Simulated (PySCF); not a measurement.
# USVWN5/def2-TZVPPD run of NO (SMILES [N]=O)

Wanted: a single-point energy of NO. 

Program for the calculation: PySCF 2.14.0.

5 further runs of the same task are left out: 2 that didn't finish, 3 set aside as unsound or not needed.

## (1) The system as given

NO has 2 atoms, charge 0, and is taken as a doublet. SMILES: `[N]=O`. Geometry: relaxed at PBE0-D4/def2-TZVP.

Bond lengths: N1–O2 1.140 Å.

## (2) A single-point energy at USVWN5/def2-TZVPPD

Input file calc.py:

```python
from pyscf import gto, dft

system = gto.M(
    atom=[
    ('N', (-0.483620, 0.177030, -0.243990)),
    ('O', (0.483620, -0.177030, 0.243990)),
],
    verbose=3,
    spin=1,
    basis='def2-tzvppd',
    max_memory=1860,
)

myscf = dft.UKS(system)
myscf.xc = 'svwn'
myscf.conv_tol = 1e-10
myscf.grids.level = 5
myscf.kernel()
if not myscf.converged:
    myscf = myscf.newton().run(myscf.mo_coeff, myscf.mo_occ)

e_final = myscf.e_tot
print(f'total energy: {e_final:.8f} hartree')
```

The run is started by

```bash
$ OMP_NUM_THREADS=1 python calc.py
```

**Question.** What will come out? Wanted: total energy; dipole moment; HOMO energy; ⟨S²⟩.

Computed results:

Level: USVWN5/def2-TZVPPD.

| quantity | value |
| --- | --- |
| total energy | -128.97540 Eh |
| dipole moment | 0.27 D |
| HOMO energy (highest over α and β) | -4.41 eV |
| ⟨S²⟩ | 0.751 |

**Reading.** The run may have ended on a state above the lowest. The measured dipole moment is 0.15 D (NIST CCCBDB); the computed value is 0.12 D (78 %) too high.

**Sources of the measured values.**

NIST CCCBDB quotes, for the gas: dipole moment 0.15 D.

Time and hardware: the PySCF run behind this (2 atoms in its input) took 23 s of wall time on one thread of Arm Neoverse V2. The host was shared, so the time is rough.
